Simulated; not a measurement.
Input file for the program:

Input:
```yaml
crystal:
  lattice:
    - [1.6589322665, -5.1518156919, 0.0]
    - [1.6589322665, 5.1518156919, 0.0]
    - [0.0, 0.0, 4.1935468848]
  atoms:
    - { symbol: P, position: [0.3948138559, 0.6051861441, 0.5728219775] }
    - { symbol: P, position: [0.6051861441, 0.3948138559, 0.4271780225] }
    - { symbol: P, position: [0.8948138559, 0.1051861441, 0.9271780225] }
    - { symbol: P, position: [0.1051861441, 0.8948138559, 0.0728219775] }
kpoints:
  mp_grid: { grid: [13, 13, 10] }
  band_path:
    path:
      - [[0.0, 0.0, 0.0], [-0.5, 0.5, 0.0], [-0.275922488, 0.724077512, 0.0]]  # Γ-Y-C_0
      - [[0.275922488, 0.275922488, 0.0], [0.0, 0.0, 0.0], [0.0, 0.0, 0.5], [0.275922488, 0.275922488, 0.5]]  # Σ_0-Γ-Z-A_0
      - [[-0.275922488, 0.724077512, 0.5], [-0.5, 0.5, 0.5], [-0.5, 0.5, 0.0]]  # E_0-T-Y
      - [[0.0, 0.0, 0.0], [0.0, 0.5, 0.0], [0.0, 0.5, 0.5], [0.0, 0.0, 0.5], [-0.5, 0.5, 0.5]]  # Γ-S-R-Z-T
    npoints: 10
basis: { xc_grid: 2 }
hamiltonian:
  xc: pbesol
  pseudopotentials: { kind: paw }
scf:
  n_extra_bands: 8
  convergence: { dr2_threshold: 0.0000000001 }
  occupations: { method: gaussian, width: 0.05 }
checkpoint: { write: metal.run }
output:
  forces: true
  stress: true
  eigenvalues: true
  cutoff_correction: 700 eV
  dos:
    e_range: [-15.0, 12.0]
    de: 0.05
    nscf_kmesh: { grid: [20, 20, 15] }
    projected: { site_lists: { cell: [P] } }
```

Output (shortened):

```
Pseudopotential: P, paw, valence charge 5
Functional definition: PBEsol
Crystal: 4 atoms, lattice volume = 71.680 Å³
Basis set: ecut = 420 eV, 1403 PW (Γ), exchange–correlation on 80×80×60 points (8 copies of the dense FFT grid, shifted against one another)
Bands: 18, of which v1, the nominal top of the filled ones, is band 10 counted from 1 (9 counted from 0)
Symmetry: 8 space group operations
Space group: Cmce (ITA 64), of the structure as read, at distance tolerance 4.2e-5 Å
k-points: 294 of 1690
SCF iter   1: F=—  HF=-2960.147844 eV  |F-HF|=—  |Δ(HF+E_count)|=         —  Δρ=4.00e-3  dr2=9.68e-3  ethr=1.77e-3  ⟨swp⟩=7.5  Hψ=36365  notcnv=0  defer=49
preconditioner: auto → Kerker (q_TF=auto, 2.205 Å⁻¹)
SCF iter   2: F=—  HF=-2960.146510 eV  |F-HF|=—  |Δ(HF+E_count)|=   1.33e-3  Δρ=2.43e-3  dr2=3.78e-3  ethr=4.84e-5  ⟨swp⟩=2.6  Hψ=10556  notcnv=0  defer=330
SCF iter   3: F=—  HF=-2960.145895 eV  |F-HF|=—  |Δ(HF+E_count)|=   6.15e-4  Δρ=3.90e-4  dr2=1.85e-4  ethr=1.89e-5  ⟨swp⟩=2.7  Hψ=7290  notcnv=0  defer=330
SCF iter   4: F=—  HF=-2960.145873 eV  |F-HF|=—  |Δ(HF+E_count)|=   2.17e-5  Δρ=2.00e-4  dr2=5.02e-5  ethr=9.23e-7  ⟨swp⟩=2.4  Hψ=6024  notcnv=0  defer=330
SCF iter   5: F=—  HF=-2960.145866 eV  |F-HF|=—  |Δ(HF+E_count)|=   7.20e-6  Δρ=2.85e-5  dr2=6.00e-7  ethr=2.51e-7  ⟨swp⟩=2.0  Hψ=6391  notcnv=0  defer=330
SCF iter   6: F=—  HF=-2960.145867 eV  |F-HF|=—  |Δ(HF+E_count)|=   5.79e-7  Δρ=6.61e-6  dr2=4.54e-8  ethr=3.00e-9  ⟨swp⟩=2.4  Hψ=7313  notcnv=0  defer=330
SCF iter   7: F=—  HF=-2960.145867 eV  |F-HF|=—  |Δ(HF+E_count)|=   1.16e-9  Δρ=2.45e-6  dr2=7.93e-9  ethr=2.27e-10  ⟨swp⟩=2.4  Hψ=7282  notcnv=0  defer=330
SCF iter   8: F=—  HF=-2960.145867 eV  |F-HF|=—  |Δ(HF+E_count)|=   1.14e-9  Δρ=6.57e-7  dr2=8.59e-10  ethr=3.97e-11  ⟨swp⟩=2.9  Hψ=6437  notcnv=0  defer=330
SCF iter   9: F=-2960.145867 eV  HF=-2960.145867 eV  |F-HF|=5.05e-11  |Δ(HF+E_count)|=  2.24e-10  Δρ=2.09e-7  dr2=6.59e-11  ethr=1.00e-12  ⟨swp⟩=11.1  Hψ=29062  notcnv=0
SCF 1 converged in 9 iterations: F = -2960.145867 eV  dr2 = 6.59e-11
NSCF: frozen V_eff on 114 k-points
NSCF: frozen V_eff on 888 k-points
SCF converged after 9 iterations
Free energy (F): -2960.145867 eV
Harris-Foulkes:  -2960.145867 eV  (|F-HF|=5.05e-11)
Internal energy: -2960.145603 eV  (E = F + TS)
E sigma→0 (E₀):  -2960.145735 eV
Entropy (-TS):   -0.000264 eV (-0.066 meV/atom)
Estimated correction to a cutoff of 700 eV: -0.002669 eV
Fermi energy:    8.249783 eV
--- Per-component energies (eV) ---
  E_band       = 29.991356
  E_kinetic    = 280.762691
  E_local      = -235.314666  (includes V_loc(G=0)·N_el)
  E_nonlocal   = 136.258887
  E_hartree    = 60.763348
  E_xc         = -243.906608
  E_vxc        = -242.690201  (∫ρ·V_xc dr)
  E_paw        = -2216.427645  (= ΣΔE_a)
  E_vpaw       = -30.552121  (= ΣTr[D̂ρ^β])
  E_aug_tail   = 0.000012  (compensation charges beyond the density's cutoff)
  E_ewald      = -742.466006
  E_core_change = 0.184384  (= ΣΔE_core)
  E_smearing   = -0.000264  (= −TS)
  E_closure    = 0.000000  (closes the sum)
  Σ components = -2960.145867   (vs F -2960.145867, Δ=0.00e0)
  [band-id]    e_kinetic+e_local+e_nonlocal+2·e_hartree+e_vxc+e_vpaw+e_augmentation_tail = 29.991299   (vs E_band 29.991356, Δ=-5.70e-5)
--- Forces (eV/Å), atoms counted from 1 ---
  atom   1  P      0.00000000    -0.00012788    -0.00043787
  atom   2  P      0.00000000     0.00012788     0.00043787
  atom   3  P      0.00000000    -0.00012788     0.00043787
  atom   4  P      0.00000000     0.00012788    -0.00043787
  max |Σ_I F_I| component: 0.00e0 eV/Å
--- Stress (GPa, compression-positive) ---
        0.004914       0.000000       0.000000
        0.000000       0.001167       0.000000
        0.000000       0.000000      -0.000611
  P = ⅓ Tr σ = 0.0018 GPa (0.018 kbar)
--- Band table (eV; the first three rows and the last of 294) ---
  k-point 0: bands = ["-7.7054", "-4.4203", "-0.8917", "1.0121", "3.1539", "3.9931", "4.2154", "5.3676", "5.6701", "6.9414", "9.2052", "9.4199", "10.1409", "11.6577", "13.7272", "14.5562", "15.3648", "15.4521"]
  k-point 1: bands = ["-7.6397", "-4.4846", "-1.0309", "1.0358", "3.4012", "3.4763", "4.2653", "5.6712", "6.0195", "6.5340", "9.2670", "9.8712", "10.0919", "11.4195", "13.2675", "14.1780", "15.3857", "15.9119"]
  k-point 2: bands = ["-7.4447", "-4.7043", "-1.2484", "1.0236", "2.6306", "4.2232", "4.4103", "5.6598", "5.7649", "7.0228", "9.5157", "9.8834", "10.7073", "10.9394", "12.4358", "13.8578", "15.2635", "16.4177"]
  k-point 293: bands = ["-6.0321", "-6.0321", "-1.5694", "-1.5694", "5.1317", "5.1317", "5.7356", "5.7356", "7.0004", "7.0004", "9.5756", "9.5756", "10.9477", "10.9477", "11.0603", "11.0603", "14.8030", "14.8030"]
```

Cost: very roughly 110 core-seconds on shared cores.

The PBEsol relaxation kept the symmetry of its start. Black phosphorus is a crystal of weakly bound layers, here computed without a dispersion correction: the cell and the soft elastic constants depend strongly on that. The measured gap is 0.35 eV (temperature not stated; as given in arXiv:1807.05623), which this level misses.

Potentials: the later of the program's two PAW sets.

The program is a plane-wave DFT code.
